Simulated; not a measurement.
With r²SCAN+D4 in a plane-wave PAW code, K in the bcc (W type) structure (Im-3m) relaxes to a = 5.325 Å.

Electronic character: metallic (no gap).

Measured, for comparison: a (Å) 5.212 [static lattice; 0 K; as given in Gábor I. Csonka, John P. Perdew, Adrienn Ruzsinszky et al., Physical Review B (2009), arXiv:0903.4037] against 5.325. The calculation is for a static lattice.

The r²SCAN+D4 relaxation kept the symmetry of its start. The pairwise dispersion correction was not fitted to metals.

Potentials: the later of the program's two PAW sets.
